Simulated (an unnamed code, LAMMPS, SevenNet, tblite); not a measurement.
# Cohesive energy of zinc-blende ZnSe: levels of theory against measurement

Reference value: 2.67 eV/atom (measured, zero-point energy (9/8 kB θD) added and atomic spin-orbit splittings removed, spin-orbit-averaged atoms; as tabulated in Albrecht et al. (1997), arXiv:cond-mat/9706128).

Question: What do Stillinger–Weber CdTeZnSeHgS0.sw, GFN2-xTB, SevenNet-0, SevenNet-l3i5, LDA, PBE, PBEsol, r²SCAN, B3LYP (VWN-RPA form), HSE06, PBE0, Hartree–Fock give, and how far is each from the reference?

Answer: 
```tsv
level (code)	value (eV/atom)	cell (Å³/atom)	error (eV/atom)
Stillinger–Weber CdTeZnSeHgS0.sw (LAMMPS)	2.69	22.77	+0.02
GFN2-xTB (tblite)	2.72	25.55	+0.05
SevenNet-0	2.67	23.65	0.00
SevenNet-l3i5	2.54	23.64	-0.13
LDA (unnamed code)	3.37	21.57	+0.70
PBE (unnamed code)	2.58	23.55	-0.09
PBEsol (unnamed code)	2.97	22.35	+0.30
r²SCAN (unnamed code)	2.85	22.73	+0.18
B3LYP (VWN-RPA form) (unnamed code)	2.27	24.16	-0.40
HSE06 (unnamed code)	2.66	23.16	-0.01
PBE0 (unnamed code)	2.66	23.09	-0.01
Hartree–Fock (unnamed code)	1.81	25.25	-0.86
```

Leaving aside Stillinger–Weber CdTeZnSeHgS0.sw (doubt noted below), GFN2-xTB (doubt noted below), SevenNet-0 (doubt noted below), SevenNet-l3i5 (doubt noted below): Once the reference is moved by up to 0.04 eV/atom (a margin picked here for doubts on the reference and the settings) and values within 0.03 eV/atom count as equal, the nearest can be HSE06 (-0.01 eV/atom), PBE0 (-0.01 eV/atom) or PBE (-0.09 eV/atom). Among them Hartree–Fock (-0.86 eV/atom) misses by most. Within 0.5 eV/atom: PBE, PBEsol, r²SCAN, B3LYP (VWN-RPA form), HSE06, PBE0.

Free atoms are spin-polarised, in the lowest state found; at levels without +SOC their spin–orbit coupling is left out.  Stillinger–Weber CdTeZnSeHgS0.sw: the potential file covers more elements than this solid holds. GFN2-xTB: the free atoms are run in the same model without spin. GFN2-xTB: the method was fitted mainly to molecules. GFN2-xTB: the run uses a supercell at the zone centre in place of a k mesh. SevenNet-0, SevenNet-l3i5: free atoms can lie outside what these potentials were trained on. GFN2-xTB, Hartree–Fock: the relaxed zinc-blende cell is larger than at any other level here. Each level is taken at its own relaxed cell. Cutoffs and k meshes differ between the levels. The unnamed code's density-functional and Hartree–Fock values are scalar-relativistic unless marked +SOC, with PAW data made under PBE.

Empirical potentials (Stillinger–Weber CdTeZnSeHgS0.sw) are fitted to chosen data: where that held the value shown, agreement is built in, and what lay outside the fit can be far off. Machine-learned potentials (SevenNet-0, SevenNet-l3i5) are trained on DFT data: a solid inside that data is no test of them.

Differences are worked out from the printed values.

The unnamed code is a first-principles code.
